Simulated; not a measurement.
C2H3FO2, closed shell: a pair in one relaxed arrangement.

Input (in.yaml):

```yaml
crystal:
  periodic: [false, false, false]
  atoms:
    - {symbol: O, position_ang: [-1.048620, -0.432671, -1.793233]}
    - {symbol: C, position_ang: [-0.039446, -0.104396, -2.256751]}
    - {symbol: O, position_ang: [0.957944, 0.219060, -2.742247]}
    - {symbol: C, position_ang: [-0.016968, 0.051116, 1.405967]}
    - {symbol: F, position_ang: [0.887374, 0.312394, 0.395039]}
    - {symbol: H, position_ang: [0.401744, -0.713039, 2.063637]}
    - {symbol: H, position_ang: [-0.948286, -0.303683, 0.961196]}
    - {symbol: H, position_ang: [-0.193741, 0.971218, 1.966292]}
basis:
  gaussian: {orbitals: "def2-TZVPPD.json"}
hamiltonian: {xc: r2scan, dispersion: d4}
```

The basis file named in the input lies beside it (Basis Set Exchange, JSON).

Command:

```bash
dft run in.yaml --threads 4 --pin off --events-out ev --progress --plain --max-ram 9574MiB
```

Output of the program:

```
Functional definition: r2SCAN
  name "r2SCAN"
  cite "Furness, Kaplan, Ning, Perdew & Sun, J. Phys. Chem. Lett. 11, 8208 (2020) doi:10.1021/acs.jpclett.0c02405"
  cite "Furness, Kaplan, Ning, Perdew & Sun, J. Phys. Chem. Lett. 11, 9248 (2020) doi:10.1021/acs.jpclett.0c03077"
  parent r2scan
  parameter k0 = 0.174
  parameter k1 = 0.065
  parameter a1 = 4.9479
  exchange = r2scan_x(k0 = k0, k1 = k1, a1 = a1)
  correlation = r2scan_c
1090 factors; their error is unknown
mean field evaluation 1: about -8927.1053 eV, gradient 6.4e1 eV
mean field evaluation 2: about -8919.5401 eV, gradient 9.2e1 eV
mean field evaluation 4: about -8933.9603 eV, gradient 3.2e0 eV
mean field evaluation 8: about -8933.9636 eV, gradient 5.4e-1 eV
mean field evaluation 16: about -8933.9639 eV, gradient 1.3e-5 eV
mean field -8933.96390061 eV, -328.3171176891 hartree, gradient 1.3e-5 eV, S^2 0.000000; 0 other end points of the search recorded, 0 dependent functions left out
reference -8933.96392078 eV, -328.3171184302 hartree; 20, 20 occupied and 225, 225 virtual orbitals, 1090 factors
Total energy: -8933.98915443 eV, -328.3180457498 hartree
```

The lines “mean field evaluation” count trial sets of orbitals through the whole run, from several starts and some on an approximate energy, so they need not fall steadily or lie above the final value.

The run took about 3.4 s on 4 CPU threads of an Arm Neoverse V1 (shared host).
